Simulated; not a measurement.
A calculation on zinc-blende GaAs returned lattice constant a 5.659 Å, bulk modulus 69.2 GPa, cohesive energy 3.56 eV/atom.

For reference: lattice constant a 5.64 Å (measured, static lattice: zero-point anharmonic expansion removed; as tabulated in Mejia-Rodriguez and Trickey (2018), arXiv:1807.09216); bulk modulus 76.7 GPa (measured, 0 K value with the zero-point phonon effect removed; as tabulated in Mejia-Rodriguez and Trickey (2018), arXiv:1807.09216); cohesive energy 3.34 eV/atom (measured, static lattice: zero-point vibration energy added, our sources range from 3.34 to 3.39; as tabulated in Mejia-Rodriguez and Trickey (2018), arXiv:1807.09216).

Question: Which level of theory produced these numbers?
A) PBEsol
B) r²SCAN
C) PBEsol-D3(BJ)
D) r²SCANh

Answer: A, PBEsol

The others give: r²SCANh 5.655 Å, 75.4 GPa, 3.28 eV/atom; PBEsol-D3(BJ) 5.603 Å, 74.8 GPa, 3.86 eV/atom; r²SCAN 5.667 Å, 72.3 GPa, 3.31 eV/atom.

Unless a cell is named, each level is at its own relaxed cell (PBEsol 22.65, PBEsol-D3(BJ) 21.99, r²SCAN 22.75, r²SCANh 22.60 Å³/atom).

The program's density-functional and Hartree–Fock values are scalar-relativistic unless marked +SOC, with PAW data made under PBE.
